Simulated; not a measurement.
Ladder of methods for the band gap of chalcopyrite CdSiAs₂ (structure not from a measured cell)

Reference value: 1.55 eV (measured, temperature not stated, no zero-point or thermal correction, direct, sources range from 1.55 to 1.60; as tabulated in Rashkeev et al. (1999), arXiv:cond-mat/9809378).

| level (code) | value (eV) |
|---|---|
| PBE+SOC | 0.63 (direct) |
| PBEsol+SOC | [?] |
| r²SCAN+SOC | 1.11 |
| HSE06+SOC | 1.44 |

**Question.** Fill in the missing entries.

**Answer.** 
- PBEsol+SOC, value (eV): 0.56 (direct)

Differences against the reference: PBE+SOC -0.92 eV, PBEsol+SOC -0.99 eV, r²SCAN+SOC -0.44 eV, HSE06+SOC -0.11 eV.

The best agreement in this table is that of HSE06+SOC (-0.11 eV). PBEsol+SOC (-0.99 eV) misses by most. Of these only HSE06+SOC lands within 0.3 eV.

Density-functional values are differences of (generalised) Kohn–Sham levels of a static lattice; semilocal ones lie below quasiparticle gaps as a rule. Measured values hold zero-point and thermal shifts unless a correction is named.  Values are at the PBEsol cell. Cutoffs and k meshes differ between the levels. The program's density-functional and Hartree–Fock values are scalar-relativistic unless marked +SOC, with PAW data made under PBE.

Differences are worked out from the printed values.
